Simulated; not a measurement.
**Question.** SnO2 (rutile, P4_2/mnm) is relaxed with plane-wave PAW PBEsol. What lattice parameters of the conventional cell result?

**Answer.** a = 4.769 Å, c = 3.211 Å.

**Question.** Give the free coordinates with the occupied sites.

**Answer.** In one choice of origin and axes:

```json
[
 {"atom": "Sn", "site": "2a", "symmetry": "m.mm", "x": "0.0000", "y": "0.0000", "z": "0.0000"},
 {"atom": "O", "site": "4g", "symmetry": "m.2m", "x": "0.1937", "y": "0.1937", "z": "0.5000"}
]
```

**Question.** Is it a metal or does it have a gap at this level?

**Answer.** A gap of 0.92 eV, direct.

Measured, for comparison: a (Å) 4.737 [room temperature; as given in Zenji Hiroi, Progress in Solid State Chemistry (2015), arXiv:1503.02262] against 4.769; c (Å) 3.186 [room temperature; as given in Zenji Hiroi, Progress in Solid State Chemistry (2015), arXiv:1503.02262] against 3.211. The calculation is for a static lattice.

The PBEsol relaxation kept the symmetry of its start. Spin–orbit coupling is left out wherever it is not named.

Potentials: the earlier of the program's two PAW sets. The files were generated under PBE; for other functionals the program regenerates the frozen cores, and for LDA and PBEsol the local potential too.
